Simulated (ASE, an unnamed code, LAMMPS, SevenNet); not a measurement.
## fcc Au, elastic constant C12

Reference value: 170 GPa (measured, 0 K, extrapolated to 0 K; zero-point effects included; as tabulated in Malica and Corso (2021), arXiv:2109.00459).

```csv
level (code),value (GPa),cell (Å³/atom),difference (%)
EAM u3 (LAMMPS),159,16.98,-6.5
EMT (ASE),163,16.68,-4.1
MEAM library.meam-Au (LAMMPS),157,16.85,-7.6
SevenNet-l3i5,131,18.13,-23
LDA (unnamed code),184,16.58,+8.2
PBE (unnamed code),131,17.98,-23
PBEsol (unnamed code),164,17.02,-3.5
r²SCAN (unnamed code),144,17.55,-15.3
HSE06 (unnamed code),139,17.56,-18.2
```

Leaving aside EAM u3 (such potentials are often fitted to it), EMT (such potentials are often fitted to it), MEAM library.meam-Au (such potentials are often fitted to it): Once the reference is moved by up to 3.3 % (a margin picked here for doubts on the reference and the settings, and for temperature and zero-point motion) and values within 1.7 % count as equal, the nearest can be PBEsol (-3.5 %) or LDA (+8.2 %). By the same margin the farthest can be PBE (-23 %) or SevenNet-l3i5 (-23 %).

The measured value isn't corrected to a static lattice, so vibrations enter the comparison.  Density-functional levels without +SOC have no spin–orbit coupling. HSE06: hybrids on metals are sensitive to the k mesh. Each level is taken at its own relaxed cell. Cutoffs and k meshes differ between the levels. The unnamed code's density-functional and Hartree–Fock values are scalar-relativistic unless marked +SOC, with PAW data made under PBE.

Empirical potentials (EAM u3, EMT, MEAM library.meam-Au) are fitted to chosen data: where that held the value shown, agreement is built in, and what lay outside the fit can be far off. Machine-learned potentials (SevenNet-l3i5) are trained on DFT data: a solid inside that data is no test of them.

Differences are worked out from the printed values.

The unnamed code is a program for electronic structure.
